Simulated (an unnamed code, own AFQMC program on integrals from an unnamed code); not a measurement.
# H₂OF (doublet): AFQMC on the coupled-cluster ladder at distance O1–H3 along a hydrogen transfer = 1.316 Å, cc-pVTZ, part 2 of 2

unnamed code, Gaussian basis, and an in-house AFQMC program on its integrals; all values are calculated; cc-pVTZ, frozen cores.

## Step 8: CCSD(T) on UHF

in.yaml reads:

```yaml
crystal:
  periodic: [false, false, false]
  atoms:
    - {symbol: O, position_ang: [-1.239876, -0.025232, 0.000000]}
    - {symbol: H, position_ang: [-1.489186, 0.901344, 0.000000]}
    - {symbol: H, position_ang: [0.076124, -0.025232, 0.000000]}
    - {symbol: F, position_ang: [1.119124, -0.025232, 0.000000]}
basis:
  gaussian: {orbitals: cc-pVTZ}
magnetization: {spin_polarized: true, initial_magnetization: 1}
correlation: {method: ccsd_t, electrons: outside_noble_gas, hamiltonian_folder: ham}
```

On the command line:

```bash
$ dft run in.yaml --threads 1 --pin off --events-out ev --progress --plain --max-ram 16896MiB --backend cuda --devices 0, --max-vram 18GiB
```

The program printed:

```text
Functional definition: HF
  name "HF"
  cite "Fock, Z. Phys. 61, 126 (1930) doi:10.1007/BF01340294"
  parent pbe
  exchange = exact_x
  correlation = 0
537 factors; integrals over basis functions are off by at most 1.1e-3 eV
mean field evaluation 1: about -4772.7156 eV, gradient 2.3e1 eV
mean field evaluation 2: about -4772.7172 eV, gradient 2.3e1 eV
mean field evaluation 4: about -4774.4893 eV, gradient 1.9e0 eV
mean field evaluation 8: about -4774.5198 eV, gradient 1.0e-3 eV
mean field evaluation 16: about -4774.5177 eV, gradient 2.6e-1 eV
mean field evaluation 32: about -4774.0838 eV, gradient 1.1e0 eV
mean field evaluation 64: about -4771.0968 eV, gradient 1.6e0 eV
mean field evaluation 96: about -4772.3822 eV, gradient 6.2e0 eV
mean field evaluation 128: about -4774.0531 eV, gradient 2.1e-1 eV
mean field evaluation 160: about -4774.0530 eV, gradient 4.2e-2 eV
mean field evaluation 192: about -4774.5198 eV, gradient 3.8e-2 eV
mean field evaluation 224: about -4770.2206 eV, gradient 1.1e-1 eV
mean field evaluation 256: about -4770.9746 eV, gradient 4.4e0 eV
mean field -4774.51983902 eV, -175.4603677983 hartree, gradient 4.6e-6 eV, S^2 0.756557; 8 other end points of the search recorded, 0 dependent functions left out
determinant -4774.51983902 eV, -175.4603677983 hartree, with singles and doubles -4787.98544921 eV, -175.9552198455 hartree
determinant -4774.05425823 eV, -175.4432580196 hartree, with singles and doubles -4787.68485013 eV, -175.9441730328 hartree
determinant -4771.08260832 eV, -175.3340518997 hartree, with singles and doubles -4784.38171531 eV, -175.8227850673 hartree
determinant -4774.51983902 eV, -175.4603677983 hartree, with singles and doubles -4787.97742890 eV, -175.9549251044 hartree
determinant -4774.05425823 eV, -175.4432580196 hartree, with singles and doubles -4787.67924125 eV, -175.9439669103 hartree
2 core orbitals not correlated: weight in the atoms' cores, before any rotation towards them, 1.000 or more for the frozen orbitals, at most 0.000 for the correlated occupied ones
reference -4774.51983902 eV, -175.4603677983 hartree; 8, 7 occupied and 78, 79 virtual orbitals, 537 factors
second order -13.08177527 eV of doubles, -0.00000000 eV of singles
cycle   1  -13.45759054 eV  change   -6.6e-7 eV  update   2.3e-6
perturbative correction -0.35119921 eV, -0.0129063328 hartree
Total energy: -4788.32862877 eV, -175.9678314615 hartree
```

Wall time 25 s (1 × NVIDIA H100 80GB HBM3 with 1 thread of AMD EPYC 7R13 (Zen 3), shared host); peak host memory 1.8 GiB.

From the report: ⟨S²⟩ of the determinant 0.757 (pure doublet: 0.75); correlation -13.8088 eV; T1 0.011; largest double amplitude 0.03.

This run also writes the integrals to the folder ham.

## Step 9: CCSD(T) on UHF

in.yaml: that of step 8 with these lines changed.

```diff
@@ -8,4 +8,4 @@
 basis:
-  gaussian: {orbitals: cc-pVTZ}
+  gaussian: {orbitals: def2-TZVPP}
 magnetization: {spin_polarized: true, initial_magnetization: 1}
-correlation: {method: ccsd_t, electrons: outside_noble_gas, hamiltonian_folder: ham}
+correlation: {method: ccsd_t, electrons: outside_noble_gas}
```

The command is unchanged.

The program printed:

```text
Functional definition: HF
  name "HF"
  cite "Fock, Z. Phys. 61, 126 (1930) doi:10.1007/BF01340294"
  parent pbe
  exchange = exact_x
  correlation = 0
576 factors; integrals over basis functions are off by at most 1.0e-3 eV
mean field evaluation 1: about -4773.0052 eV, gradient 2.3e1 eV
mean field evaluation 2: about -4773.0066 eV, gradient 2.3e1 eV
mean field evaluation 4: about -4774.8068 eV, gradient 1.9e0 eV
mean field evaluation 8: about -4774.8396 eV, gradient 1.4e-3 eV
mean field evaluation 16: about -4774.8376 eV, gradient 2.7e-1 eV
mean field evaluation 32: about -4774.7638 eV, gradient 2.3e0 eV
mean field evaluation 64: about -4774.8375 eV, gradient 3.1e-1 eV
mean field evaluation 96: about -4766.1705 eV, gradient 2.3e1 eV
mean field evaluation 128: about -4774.3595 eV, gradient 5.4e-3 eV
mean field evaluation 160: about -4767.1855 eV, gradient 3.0e1 eV
mean field evaluation 192: about -4774.8396 eV, gradient 8.6e-4 eV
mean field evaluation 224: about -4770.5472 eV, gradient 5.5e-3 eV
mean field evaluation 256: about -4771.3804 eV, gradient 1.2e0 eV
mean field evaluation 288: about -4771.3495 eV, gradient 1.7e0 eV
mean field -4774.83959338 eV, -175.4721185544 hartree, gradient 8.4e-6 eV, S^2 0.756681; 8 other end points of the search recorded, 0 dependent functions left out
determinant -4774.83959338 eV, -175.4721185544 hartree, with singles and doubles -4788.25715709 eV, -175.9652049258 hartree
determinant -4774.35945826 eV, -175.4544739141 hartree, with singles and doubles -4787.94284261 eV, -175.9536540815 hartree
determinant -4771.42845191 eV, -175.3467614173 hartree, with singles and doubles -4784.67539765 eV, -175.8335776942 hartree
determinant -4774.83959338 eV, -175.4721185544 hartree, with singles and doubles -4788.25186776 eV, -175.9650105466 hartree
determinant -4774.35945826 eV, -175.4544739141 hartree, with singles and doubles -4787.93817291 eV, -175.9534824735 hartree
2 core orbitals not correlated: weight in the atoms' cores, before any rotation towards them, 1.000 or more for the frozen orbitals, at most 0.000 for the correlated occupied ones
reference -4774.83959338 eV, -175.4721185544 hartree; 8, 7 occupied and 80, 81 virtual orbitals, 576 factors
second order -13.02362654 eV of doubles, -0.00000000 eV of singles
cycle   1  -13.41227534 eV  change   -9.6e-7 eV  update   2.5e-6
perturbative correction -0.34786008 eV, -0.0127836222 hartree
Total energy: -4788.59972880 eV, -175.9777942040 hartree
```

Run time: 26 s. Hardware: 1 × NVIDIA H100 80GB HBM3 with 1 thread of AMD EPYC 7R13 (Zen 3), shared host; peak host memory 1.8 GiB.

From the report: ⟨S²⟩ of the determinant 0.757 (pure doublet: 0.75); correlation -13.7601 eV; T1 0.012; largest double amplitude 0.03.

## Step 10: CCSD(T) on UHF

in.yaml: that of step 9 with these lines changed.

```diff
@@ -8,3 +8,3 @@
 basis:
-  gaussian: {orbitals: def2-TZVPP}
+  gaussian: {orbitals: "def2-QZVPP.json"}
 magnetization: {spin_polarized: true, initial_magnetization: 1}
```

Same command.

The program printed:

```text
Functional definition: HF
  name "HF"
  cite "Fock, Z. Phys. 61, 126 (1930) doi:10.1007/BF01340294"
  parent pbe
  exchange = exact_x
  correlation = 0
1094 factors; integrals over basis functions are off by at most 1.8e-3 eV
mean field evaluation 1: about -4773.2165 eV, gradient 2.3e1 eV
mean field evaluation 2: about -4773.2169 eV, gradient 2.3e1 eV
mean field evaluation 4: about -4775.0354 eV, gradient 2.0e0 eV
mean field evaluation 8: about -4775.0703 eV, gradient 1.6e-3 eV
mean field evaluation 16: about -4775.0688 eV, gradient 2.9e-1 eV
mean field evaluation 32: about -4774.9896 eV, gradient 2.2e0 eV
mean field evaluation 64: about -4774.5387 eV, gradient 1.4e0 eV
mean field evaluation 96: about -4774.5716 eV, gradient 9.4e-1 eV
mean field evaluation 128: about -4771.5907 eV, gradient 6.1e-4 eV
mean field -4775.07031681 eV, -175.4805974838 hartree, gradient 1.9e-6 eV, S^2 0.756921; 8 other end points of the search recorded, 0 dependent functions left out
determinant -4775.07031681 eV, -175.4805974838 hartree, with singles and doubles -4789.72069627 eV, -176.0189889986 hartree
determinant -4774.58344365 eV, -175.4627052253 hartree, with singles and doubles -4789.39566011 eV, -176.0070441399 hartree
determinant -4771.69163372 eV, -175.3564331703 hartree, with singles and doubles -4786.15912702 eV, -175.8881037427 hartree
determinant -4771.59068695 eV, -175.3527234450 hartree, with singles and doubles -4786.21959191 eV, -175.8903257865 hartree
determinant -4775.07031681 eV, -175.4805974838 hartree, with singles and doubles -4789.57932551 eV, -176.0137937191 hartree
determinant -4774.58344365 eV, -175.4627052253 hartree, with singles and doubles -4789.24954449 eV, -176.0016744902 hartree
2 core orbitals not correlated: weight in the atoms' cores, before any rotation towards them, 1.000 or more for the frozen orbitals, at most 0.000 for the correlated occupied ones
reference -4775.07031681 eV, -175.4805974838 hartree; 8, 7 occupied and 164, 165 virtual orbitals, 1094 factors
second order -14.25035343 eV of doubles, -0.00000000 eV of singles
cycle   1  -14.50900952 eV  change   -8.2e-7 eV  update   1.9e-6
perturbative correction -0.42838781 eV, -0.0157429615 hartree
Total energy: -4790.00771414 eV, -176.0295367106 hartree
```

Wall time 26 s (1 × NVIDIA H100 80GB HBM3 with 1 thread of AMD EPYC 7R13 (Zen 3), shared host); peak host memory 1.8 GiB.

From the report: ⟨S²⟩ of the determinant 0.757 (pure doublet: 0.75); correlation -14.9374 eV; T1 0.012; largest double amplitude 0.03.

## Step 11: Phaseless AFQMC, CISD trial on UHF

It reads the integrals that the CCSD(T) run on this determinant wrote.

On the command line:

```bash
$ afqmc ham --method phaseless --trial cisd --walkers 1400 --populations 20 --least-time 60 --time-step 0.005 --steps-per-block 50 --equilibration-blocks 28 --max-blocks 4000 --target-error 0.00023 --factor-cut 1e-05 --start spin_pure --seed 6529 --release-times 0.24,0.51,0.99,1.5 --release-step 0.03 --release-every 4 --taylor-order 6
```

The program printed:

```text
orbitals 86  electrons 8 7  factors 536 of 537
reference energy -175.46036780 Eh
CCSD correlation -0.49455733 Eh in 14 cycles, weight of the determinant in the CISD state 0.9032
energy of the start -175.954592 Eh
 block  time / (1/Eh)  mean weight  energy / Eh
     1     0.250  0.9999  -175.953922
     2     0.500  1.0012  -175.961139
     3     0.750  1.0001  -175.965608
     4     1.000  0.9997  -175.965839
     5     1.250  1.0001  -175.963834
     6     1.500  1.0001  -175.966561
     7     1.750  0.9994  -175.966899
     8     2.000  0.9991  -175.965365
     9     2.250  0.9998  -175.970364
    10     2.500  1.0004  -175.967377
    11     2.750  1.0010  -175.966431
    13     3.250  1.0003  -175.968837
    15     3.750  1.0004  -175.969018
    17     4.250  0.9996  -175.971440
    19     4.750  1.0004  -175.969409
    21     5.250  0.9995  -175.966427
    23     5.750  0.9993  -175.968983
    25     6.250  0.9994  -175.967553
    27     6.750  0.9989  -175.965432
    29     7.250  0.9997  -175.969617
    31     7.750  1.0001  -175.968962
    33     8.250  1.0001  -175.967076
    35     8.750  1.0006  -175.970339
    37     9.250  1.0010  -175.967658
    39     9.750  1.0002  -175.970004
    41    10.250  0.9996  -175.968259
    43    10.750  1.0006  -175.969024
    45    11.250  0.9997  -175.968817
    47    11.750  1.0008  -175.968434
    49    12.250  1.0012  -175.967656
    51    12.750  1.0001  -175.968370
    53    13.250  0.9993  -175.969242
    55    13.750  0.9993  -175.971059
    57    14.250  1.0008  -175.967786
    59    14.750  1.0010  -175.967595
    61    15.250  1.0005  -175.970149
    63    15.750  1.0007  -175.965579
    65    16.250  0.9988  -175.969914
    67    16.750  0.9987  -175.968868
    69    17.250  0.9996  -175.968381
    71    17.750  0.9987  -175.969361
    73    18.250  0.9997  -175.971941
    75    18.750  1.0006  -175.968332
    77    19.250  0.9996  -175.968508
    79    19.750  0.9998  -175.970584
    81    20.250  1.0000  -175.963735
    83    20.750  1.0003  -175.969675
    85    21.250  0.9997  -175.970723
    87    21.750  0.9998  -175.970689
    89    22.250  1.0006  -175.968810
    91    22.750  1.0004  -175.969412
    93    23.250  1.0006  -175.971031
    95    23.750  1.0012  -175.970406
    97    24.250  0.9992  -175.967962
    99    24.750  1.0011  -175.974374
error from the spread of 20 populations
released: time / (1/Eh)  energy / Eh  error  mean overlap
  0.24  -175.968894  0.000428  0.9987
  0.51  -175.969466  0.000368  0.9894
  0.99  -175.968852  0.000512  0.9785
  1.50  -175.969633  0.000768  0.9620
energy -175.968764 +/- 0.000221 Eh
```

Energy -4788.3540 ± 0.0060 eV. Caveats: constraint bias not in the error.

## Step 12: AFQMC on the ladder

On the UHF determinant, counted from CCSD(T) (a yardstick, not exact):

```
                                                level  energy (eV)  from CCSD(T) (meV)  statistical error (meV)
                                                   HF   -4774.5198            +13808.8                                  
                                                  MP2   -4787.6016              +727.0                                  
                                                 CCSD   -4787.9774              +351.2                                  
                                              CCSD(T)   -4788.3286                 0.0                                  
Phaseless AFQMC, CISD trial, step 0.005, 1400 walkers   -4788.3540               -25.4                      6.0
```

The functionals' totals stand on their own zeros and serve differences with other points: PBE -4791.106 eV; r2SCAN -4793.695 eV; PBE0 -4790.942 eV; B3LYP -4795.860 eV; wB97M-V -4794.125 eV; B2PLYP -4792.937 eV.

## Step 13: Outcome

This closing draws on all 2 parts.

```
                                       quantity            value
Phaseless AFQMC, CISD trial on UHF from CCSD(T)  -25.4 ± 6.0 meV
```

In words: On UHF the phaseless walk with the CISD trial lies -25.4 meV from CCSD(T), 4 times its error bar. Error bars are statistical and leave out the constraint, the time step and what remains of the start.
